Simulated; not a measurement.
InSb:
Space group F-43m (No. 216); a = b = c = 6.557 Å, α = β = γ = 90.00°

```json
[
 {"atom": "In", "site": "4a", "symmetry": "-43m", "x": "0.0000", "y": "0.0000", "z": "0.0000"},
 {"atom": "Sb", "site": "4c", "symmetry": "-43m", "x": "0.2500", "y": "0.2500", "z": "0.2500"}
]
```
(The calculation used a cell of 2 atoms; values per cell refer to that cell.)

Relaxed with r²SCAN. DFT-r²SCAN with PAW potentials gives no gap.

What gap does HSE06 give on the same cell (PAW)?

0.26 eV. The hybrid was solved on a coarser mesh and at special points; the gap given is the minimum over both. On such a mesh it can open a false gap in a semimetal.

```
k  v1 r²SCAN  c1 r²SCAN  v1 HSE06  c1 HSE06
-  ---------  ---------  --------  --------
Γ       0.00       0.02      0.00      0.26
X      -2.23       1.58       [?]       [?]
L      -0.99       0.77       [?]       [?]
W      -2.67       3.70       [?]       [?]
K      -1.89       1.88       [?]       [?]
```

Top valence (v1) and lowest conduction level (c1) in eV from each method's valence maximum (which need not be a listed point): supply the withheld HSE06 values.


- X, v1 HSE06: -2.34
- X, c1 HSE06: 1.88
- W, v1 HSE06: -2.79
- W, c1 HSE06: 4.15
- K, v1 HSE06: -1.98
- K, c1 HSE06: 2.18
- L, v1 HSE06: -1.03
- L, c1 HSE06: 1.04

Cost on shared cores: the r²SCAN run (SCF on a 11×11×11 mesh, then bands and DOS) very roughly 60 core-seconds, the HSE06 run (SCF on 6×6×6, then a few points) very roughly 2.4 core-minutes; the tasks are unlike.

The r²SCAN relaxation kept the symmetry of its start. The measured gap is 0.26 eV (E0, Γ; static lattice; as given in arXiv:2302.06325), which this level misses. Scalar-relativistic: spin–orbit coupling is off unless named, which matters more the heavier the elements.

Potentials: the earlier of the program's two PAW sets. The files were generated under PBE; for other functionals the program regenerates the frozen cores, and for LDA and PBEsol the local potential too.
